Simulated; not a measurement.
Zinc-blende BP: LDA at its full settings (plane-wave cutoff 520 eV, 12×12×12 k mesh, Fermi–Dirac smearing 0.01 eV, scalar-relativistic PAW data made under PBE) and at cheaper ones, in a cell of 2 atoms with Γ-centred meshes.

| level and setting | lattice constant a (Å) | bulk modulus B0 (GPa) |
|---|---|---|
| LDA | 4.490 | 176 |
| LDA (2×2×2 k mesh) | 4.628 | 148 |
| LDA (4×4×4 k mesh) | 4.500 | 174 |

Largest shifts from the full settings: lattice constant a +3.07 % (LDA (2×2×2 k mesh)), against a difference of -0.77 % of the full result from the reference 4.525 Å (measured, static lattice: zero-point anharmonic expansion removed; as tabulated in Mejia-Rodriguez and Trickey (2018), arXiv:1807.09216); bulk modulus -15.9 % (LDA (2×2×2 k mesh)), against a difference of 0.0 % of the full result from the reference 176 GPa (measured, 0 K, zero-point effect removed, our sources range from 168 to 176; as tabulated in Goldzak et al. (2022), arXiv:2208.04865).

The full settings aren't shown to be converged themselves.

The program's density-functional and Hartree–Fock values are scalar-relativistic unless marked +SOC, with PAW data made under PBE.

Run with cheap settings on purpose, which may leave them unconverged: LDA (2×2×2 k mesh), LDA (4×4×4 k mesh).

The program is a code for electronic structure.
